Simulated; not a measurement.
Q: SnO2 (rutile, space group No. 136) is relaxed with PBEsol in a plane-wave PAW code. What lattice parameters of the conventional cell result?

A: a = 4.769 Å, c = 3.212 Å.

Q: Give the free coordinates with the occupied sites.

A: In one choice of origin and axes:

```tsv
atom	site	symmetry	x	y	z
Sn	2a	m.mm	0.0000	0.0000	0.0000
O	4f	m.2m	0.3063	0.3063	0.0000
```

Q: Is it a metal or does it have a gap at this level?

A: A gap of 0.92 eV, direct.

Measured, for comparison: a (Å) 4.737 [room temperature; as given in Zenji Hiroi, Progress in Solid State Chemistry (2015), arXiv:1503.02262] against 4.769; c (Å) 3.186 [room temperature; as given in Zenji Hiroi, Progress in Solid State Chemistry (2015), arXiv:1503.02262] against 3.212. The calculation is for a static lattice.

Space group P4_2/mnm (rutile). Symmetry was held in the PBEsol relaxation. Scalar-relativistic: spin–orbit coupling is off unless named, which matters more the heavier the elements.

Potentials: the later of the program's two PAW sets.
